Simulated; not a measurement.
In the unnamed program at the LDA level (PAW), CeO2 in the fluorite structure (Fm-3m) relaxes to a = 5.359 Å. Ce has 8 nearest neighbours from 2.32 Å (cubic); O has 4 nearest neighbours from 2.32 Å (tetrahedral). Its formation energy from the elements is -3.58 eV/atom, with no fitted shifts.

The Kohn–Sham gap is 2.02 eV (indirect). The valence maximum lies on the K–Γ line, 28 % of the way from K and the conduction minimum at L (4 equivalent valleys). Electrons at the band edge weigh 1.2, 10, 10 mₑ (principal values). The hole mass is 1.1, 1.2, 1.9 mₑ (principal values).

The bulk modulus is 2060 kbar. The relaxed-ion elastic constants in GPa are C11 = 377, C12 = 121, C44 = 67.9. The elastic constants imply a Debye temperature near 490 K. Perturbation theory gives ε∞ = 7.72. Letting the ions move raises it to ε0 = 26.7. Born charges are Ce +5.77, O -2.88 e. The phonon dispersion is stable (no imaginary branch). Without the LO–TO term the highest mode at Γ lies at 447 cm⁻¹.

Measured, for comparison: a (Å) 5.391 [0 K or low temperature; 0 K; as given in arXiv:2411.06536] against 5.359; B₀ (GPa) 220 [room temperature; as given in High Pressure Brillouin Spectroscopy and X-ray Diffraction of Cerium Dioxide, PMC8269805] against 206; ε∞ 5.31 [temperature not stated; as given in Toward a consistent prediction of defect chemistry in CeO2 (PMC9835833)] against 7.72. The calculation is for a static lattice.

The cell was relaxed with LDA under the symmetry of its start. The run is not spin-polarised. The 4f shell is in the valence. No Hubbard U is applied. The references are the lowest solids computed at this level, not always the standard phases (solids in place of the gases). Spin–orbit coupling is left out wherever it is not named.

Potentials: the later of the program's two PAW sets.
